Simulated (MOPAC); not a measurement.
Job for MOPAC: AM1 on COS (SMILES O=C=S), a point of a bond scan (R = 1.718 Å).

```
AM1 1SCF PRECISE CHARGE=0 THREADS=1
COS

O     -0.00000000 1    -0.00000000 1    -1.68048582 1
C     -0.00000000 1    -0.00000000 1    -0.52503320 1
S      0.00000000 1     0.00000000 1     1.19334672 1
```

Program output:

```
*******************************************************************************
 **                                                                           **
 **                              MOPAC v23.2.5                                **
 **                                                                           **
 *******************************************************************************
 ** MOPAC's Digital Object Identifier: https://doi.org/10.5281/zenodo.6511958 **
 **                                                                           **
 ** Please cite the open-source release paper for use of this MOPAC version:  **
 ** J. E. Moussa and J. J. P. Stewart (2026)                                  **
 ** MOPAC: An open-source semiempirical molecular orbital program             **
 ** J. Open Source Softw., 11(119), 8025, https://doi.org/10.21105/joss.08025 **
 *******************************************************************************

                              AM1 CALCULATION RESULTS

 *******************************************************************************
 *  AM1        - The AM1 Hamiltonian to be used
 *
 *
 *
 *                 CHARGE ON SYSTEM = 0
 *
 *
 *
 *  PRECISE    - TIGHTER CRITERIA TO BE USED
 *  1SCF       - DO 1 SCF AND THEN STOP
 *  THREADS=1  - MULTI-THREADING NOT USED
 *  T=         - A TIME OF 172800.0 SECONDS REQUESTED
 *  DUMP=N     - RESTART FILE WRITTEN EVERY 7200.0 SECONDS REQUESTED
 *******************************************************************************
AM1 1SCF PRECISE CHARGE=0 THREADS=1
 COS

   ATOM   CHEMICAL          X               Y               Z
  NUMBER   SYMBOL      (ANGSTROMS)     (ANGSTROMS)     (ANGSTROMS)

     1       O         -0.00000000  *  -0.00000000  *  -1.68048582  *
     2       C         -0.00000000  *  -0.00000000  *  -0.52503320  *
     3       S          0.00000000  *   0.00000000  *   1.19334672  *



          CARTESIAN COORDINATES

    NO.       ATOM           X           Y           Z

     1         O         -0.0000     -0.0000     -1.6805
     2         C         -0.0000     -0.0000     -0.5250
     3         S          0.0000      0.0000      1.1933

  C: (AM1): M.J.S. DEWAR ET AL, J. AM. CHEM. SOC. 107 3902-3909 (1985)
  O: (AM1): M.J.S. DEWAR ET AL, J. AM. CHEM. SOC. 107 3902-3909 (1985)
  S: (AM1): M.J.S. DEWAR, Y-C YUAN, INORGANIC CHEMISTRY, 29, 3881:3890,  (1990)

           Empirical Formula: C O S  =     3 atoms



      MOLECULAR POINT GROUP   :   C*v


      RHF CALCULATION, NO. OF DOUBLY OCCUPIED LEVELS = 8


 -------------------------------------------------------------------------------
 AM1 1SCF PRECISE CHARGE=0 THREADS=1
 COS



     1SCF WAS SPECIFIED, SO BFGS WAS NOT USED
     SCF FIELD WAS ACHIEVED


                              AM1 CALCULATION
                                                       MOPAC v23.2.5 Linux




          FINAL HEAT OF FORMATION =         -4.05893 KCAL/MOL =     -16.98258 KJ/MOL


          COSMO AREA              =         84.48 SQUARE ANGSTROMS
          COSMO VOLUME            =         67.21 CUBIC ANGSTROMS

          IONIZATION POTENTIAL    =         10.063577 EV
          HOMO LUMO ENERGIES (EV) =        -10.064 -0.723
          NO. OF FILLED LEVELS    =          8
          MOLECULAR WEIGHT        =         60.0704         POINT GROUP:  C*v

          MOLECULAR DIMENSIONS (Angstroms)

            Atom       Atom       Distance
            S     3    O     1     2.87383
            S     3    O     1     0.00000
            O     1    C     2     0.00000


          SCF CALCULATIONS        =          1





   ATOM   CHEMICAL          X               Y               Z
  NUMBER   SYMBOL      (ANGSTROMS)     (ANGSTROMS)     (ANGSTROMS)

     1       O         -0.00000000  *  -0.00000000  *  -1.68048582  *
     2       C         -0.00000000  *  -0.00000000  *  -0.52503320  *
     3       S          0.00000000  *   0.00000000  *   1.19334672  *

                             CARTESIAN COORDINATES

   1    O       -0.000000000    -0.000000000    -1.680485820
   2    C       -0.000000000    -0.000000000    -0.525033200
   3    S        0.000000000     0.000000000     1.193346720


           Empirical Formula: C O S  =     3 atoms



      MOLECULAR POINT GROUP   :   C*v


                  EIGENVALUES
 -42.50889 -25.93598 -19.29700 -17.82025 -17.82025 -13.76194 -10.06358 -10.06358
  -0.72262  -0.52444  -0.52444   4.28023


              NET ATOMIC CHARGES AND DIPOLE CONTRIBUTIONS

  ATOM NO.   TYPE          CHARGE      No. of ELECS.   s-Pop       p-Pop
    1          O          -0.086532        6.0865     1.89134     4.19519
    2          C           0.186939        3.8131     1.35398     2.45908
    3          S          -0.100407        6.1004     1.94497     4.15543
 DIPOLE           X         Y         Z       TOTAL
 POINT-CHG.     0.000     0.000    -0.348     0.348
 HYBRID         0.000    -0.000    -1.085     1.085
 SUM            0.000    -0.000    -1.434     1.434


          ATOMIC ORBITAL ELECTRON POPULATIONS

     Atom    s        px        py        pz
    1  O   1.89134   1.52747   1.52747   1.14026
    2  C   1.35398   0.75111   0.75111   0.95686
    3  S   1.94497   1.72142   1.72142   0.71259

 **********************
 *                    *
 * JOB ENDED NORMALLY *
 *                    *
 **********************




 == MOPAC DONE ==
```

The run finished.

Cost: very roughly 0.020 core-seconds.
